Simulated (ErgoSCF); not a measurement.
# H2CO (formaldehyde) at 3 levels

We compute a comparison of 3 runs (HF/6-31+G*, B3LYP/6-31G*, PBE0/def2-SVP) of H2CO (formaldehyde). 

The calculation is run with ErgoSCF 3.8.

**What is known from experiment.**

Formaldehyde is a planar molecule in its electronic ground state, X̃ ¹A₁. The ground-state rotational constants from earlier work, based on microwave frequencies and combination differences, are A″ = 281970.572 ± 0.024 MHz, B″ = 38836.0455 ± 0.0013 MHz and C″ = 34002.2034 ± 0.0012 MHz, as quoted in [1]. A fit to the Doppler-limited ultraviolet 2₀¹4₀³ band of the vapour at 293 K and 50 Pa gives 281970.85 ± 0.27, 38836.53 ± 0.27 and 34002.67 ± 0.16 MHz [1]. The two sets differ by less than 0.5 MHz, though for C″ this is about three times the fit uncertainty; the earlier set is the more precise. All these constants include zero-point motion. Those of the equilibrium structure are higher, by roughly 1 % for A and less for B and C.

The near-ultraviolet absorption leads to the Ã ¹A₂ state, which is pyramidal at equilibrium. Laser absorption at 293 K places the origin of the 2₀¹4₀³ band at 30340.08 cm⁻¹ and that of the 2₀²4₀¹ band at 919120592 ± 48 MHz, where the uncertainty is that of the fit only and the absolute accuracy is about 600 MHz [1]. Both upper levels carry quanta of C=O stretching and out-of-plane bending, so neither origin is a vertical or a 0–0 excitation energy. The upper-state constants A′, B′ and C′ are 246402.8 ± 4.0, 33158.0 ± 1.9 and 30268.8 ± 2.3 MHz for the level 2¹4³, and 259111.6 ± 4.3, 32952.3 ± 3.3 and 29764.4 ± 3.9 MHz for 2²4¹ [1]. Data at the high-wavenumber end were excluded from the 2₀¹4₀³ fit because line positions there were strongly perturbed [1].

Dual-comb spectroscopy of the vapour, at a resolution of 50 GHz, identified individual rovibronic transitions at 873.8, 874.6 and 875.4 THz (each ± 0.1 THz) in the 4₀³ band, and at 884.5 ± 0.2, 885.3 ± 0.2 and 886.2 ± 0.1 THz in the 2₀¹4₀¹ band [2]. These are not band maxima.

Photoionization of the gas, made by pyrolysis of paraformaldehyde, gives an appearance energy of 10.88 ± 0.04 eV for H₂CO⁺, from a linear extrapolation at threshold [3]. The source finds it in excellent agreement with the literature ionization energy [3].

The vibrational frequencies come from molecules in cold solids. In an argon matrix at 11 K, formaldehyde from irradiated methanol ice has its C=O stretch at 1742.1 cm⁻¹ and its CH₂ scissoring mode at 1499.1 cm⁻¹ [5]. Formaldehyde ice at 15 K absorbs near 1727 cm⁻¹ and at 1499 and 1253 cm⁻¹ [4]; the last band is probably the CH₂ rock. Formaldehyde formed from OCS and hydrogen atoms on amorphous water ice at 10 K has bands at 1720 and 1500 cm⁻¹ [6]. The C=O stretch is thus 15 to 22 cm⁻¹ lower in the ices than in argon, presumably through stronger intermolecular interactions, while the scissoring mode hardly moves. For the C=O stretch, the argon value is the closest of these to the free molecule. Harmonic frequencies for both modes lie higher than the observed fundamentals, by roughly 30 cm⁻¹, because of anharmonicity.

Sources

[1] "Spectroscopy of formaldehyde in the 30140-30790cm^-1 range" (2008, arXiv:0804.0207)
[2] "Broadband near-ultraviolet dual comb spectroscopy" (2023, arXiv:2312.07038)
[3] "Experimental Characterization of the Isomer-Selective Generation of the Astrochemically Relevant Hydroxymethylene Radical Cation (HCOH•+/DCOH•+)" (2024, doi:10.1021/acs.jpclett.4c02374)
[4] "H-atom addition and abstraction reactions in mixed CO, H2CO and CH3OH ices: an extended view on complex organic molecule formation" (2016, arXiv:1606.01049)
[5] "VIZSLA -- Versatile Ice Zigzag Sublimation Setup for Laboratory Astrochemistry" (2021, arXiv:2107.00445)
[6] "Successive H-atom addition to solid OCS on compact amorphous solid water" (2021, arXiv:2109.02296)

The runs below aren't set against these values.

### Step 1. The molecule

The species is H2CO (4 atoms), meant as a singlet with charge 0. As SMILES, `C=O`. Geometry: relaxed at PBE0-D4/def2-TZVP.

Bond lengths: C1–O2 1.195 Å, C1–H3 1.109 Å, C1–H4 1.109 Å. Angles: O2–C1–H3 122.0°, O2–C1–H4 122.0°, H3–C1–H4 116.0°.

### Step 2. A single-point energy at HF/6-31+G(d) (spherical functions) (run 1)

run.inp

```
set_nthreads("env")
molecule_inline
C   -0.00529123  -0.00415740  -0.00623610
O    1.30769048   1.02876690   1.51423754
H   -1.02952279   1.05767971  -1.49382850
H   -0.27268748  -2.08228922  -0.01417295
EOF
scf.max_number_of_iterations = 120
scf.output_mulliken_pop = 1
charge = 0
tmpdir = "."
basis = "6-31+G*"
scf.use_diagonalization = 1
run "HF"
```

The basis set 6-31+G* is read from a file made from the Basis Set Exchange's data (not shown).

Launch:

```sh
$ ergo run.inp
```

The program printed:

```text
[...]
INSC SCF_general constructor, number of basis functions: 40
[...]
INSC Energy   1 =        -45.11529330119
[...]
INDE E_LUMO =          0.07471211875
[...]
INSC Energy  17 =       -113.87007813315  ( diff     -0.000000000001023 )
[...]
RESC CONVERGED after  17 iterations.
RESC FINAL ENERGY:       -113.87007813315
[...]
INSC SCF: dipole_moment_x [atomic units] =      -0.66656097
INSC SCF: dipole_moment_y [atomic units] =      -0.52433869
INSC SCF: dipole_moment_z [atomic units] =      -0.77189034
[...]
```

Run time: 2.6 s. Hardware: 1 thread of Arm Neoverse V2, shared host; peak memory 0.26 GiB.

### Step 3. The energy at B3LYP/6-31G(d) (spherical functions) (run 2)

run.inp

```
set_nthreads(1)
molecule_inline Angstrom
C       -0.002800      -0.002200      -0.003300
O        0.692000       0.544400       0.801300
H       -0.544800       0.559700      -0.790500
H       -0.144300      -1.101900      -0.007500
EOF
spin_polarization = 0
scf.use_diagonalization = 1
tmpdir = "."
XC.radint = 1e-11
XC.sparse_mode = 0
scf.output_mulliken_pop = 1
charge = 0
basis = "6-31G*"
scf.max_number_of_iterations = 120
XC.angint = 41
run "B3LYP-G"
```

The basis set 6-31G* is read from a file made from the Basis Set Exchange's data (not shown).

Launch:

```sh
$ ergo < run.inp
```

The program printed:

```text
[...]
INDF Weighted mixed functional:
[...]
INSC Energy   1 =        -53.01926497425
[...]
INDE E_LUMO =         -0.03836616412
[...]
INSC Energy  27 =       -114.49797766322  ( diff     -0.000000000000682 )
[...]
RESC CONVERGED after  27 iterations.
RESC FINAL ENERGY:       -114.49797766322
[...]
INSC SCF: dipole_moment_x [atomic units] =      -0.48853516
INSC SCF: dipole_moment_y [atomic units] =      -0.38427545
INSC SCF: dipole_moment_z [atomic units] =      -0.56573625
[...]
```

It took 4.8 s on 1 thread of Arm Neoverse V2, shared host; peak memory 0.26 GiB.

### Step 4. The energy at PBE0/def2-SVP (run 3)

run.inp

```
set_nthreads("env")
molecule_inline Angstrom
C       -0.002800      -0.002200      -0.003300
O        0.692000       0.544400       0.801300
H       -0.544800       0.559700      -0.790500
H       -0.144300      -1.101900      -0.007500
EOF
scf.use_diagonalization = 1
XC.angint = 41
XC.sparse_mode = 0
scf.max_number_of_iterations = 120
tmpdir = "."
basis = "def2-SVP"
XC.radint = 1e-11
scf.output_mulliken_pop = 1
charge = 0
run "PBE0"
```

The basis set def2-SVP is read from a file made from the Basis Set Exchange's data (not shown).

Launch:

```sh
$ ergo run.inp
```

The program printed:

```text
[...]
INDF Weighted mixed functional:
[...]
INSC Energy   1 =        -44.96507832291
[...]
INDE E_LUMO =         -0.03509113370
[...]
INSC Energy  29 =       -114.28371416313  ( diff     -0.000000000000540 )
[...]
RESC CONVERGED after  29 iterations.
RESC FINAL ENERGY:       -114.28371416313
[...]
INSC SCF: dipole_moment_x [atomic units] =      -0.50036825
INSC SCF: dipole_moment_y [atomic units] =      -0.39359011
INSC SCF: dipole_moment_z [atomic units] =      -0.57943728
[...]
```

It took 6.3 s on 1 thread of Arm Neoverse V2, shared host; peak memory 0.26 GiB.

### Step 5. The series

| run | level | integration grid | radint | energy (Eh) | dipole moment (D) | wall time |
| --- | --- | --- | --- | --- | --- | --- |
| 1 | HF/6-31+G* (spherical functions) | – | – | -113.870078 | 2.91 | 2.6 s |
| 2 | B3LYP/6-31G* (spherical functions) | Turbo | 1e-11 | -114.497978 | 2.14 | 4.8 s |
| 3 | PBE0/def2-SVP | Turbo | 1e-11 | -114.283714 | 2.19 | 6.3 s |

### Step 6. Outcome

| quantity | value |
| --- | --- |
| run 3: total energy | -114.28371 Eh |
| run 3: dipole moment | 2.19 D |

The dipole moment (its size) runs from 2.14 D (B3LYP/6-31G*) to 2.91 D (HF/6-31+G*). The two ends differ in method and basis. Totals of different functionals can't be ranked against each other. All runs together took 14 s, the longest 6.3 s.
